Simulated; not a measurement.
In plane-wave PAW PBE, InAs in the zinc blende structure (F-43m) relaxes to a = 6.187 Å. In has 4 nearest neighbours from 2.68 Å (tetrahedral); As has 4 nearest neighbours from 2.68 Å (tetrahedral). Its formation energy from the elements is -0.24 eV/atom, with no fitted shifts.

Electronic character: no gap, with almost no states at the Fermi level (zero-gap or semimetallic).

Measured, for comparison: gap (eV) 0.44 [E0, Γ; static lattice; as given in arXiv:2302.06325] against 0.00 (no spin–orbit coupling); a (Å) 6.047 [static lattice; 0 K; as given in Daniel Mejia-Rodriguez, S. B. Trickey, Physical review. B. (2018), arXiv:1807.09216] against 6.187; ΔH_f (eV/atom) -0.31 [room temperature; 298 K; as given in Yubo Zhang, Daniil A. Kitchaev, Julia Yang et al., npj Computational Materials (2018), doi:10.1038/s41524-018-0065-z] against -0.24. The calculation is for a static lattice.

Symmetry was held in the PBE relaxation. The references are the lowest solids computed at this level, not always the standard phases. Spin–orbit coupling is left out wherever it is not named.

Potentials: the earlier of the program's two PAW sets.
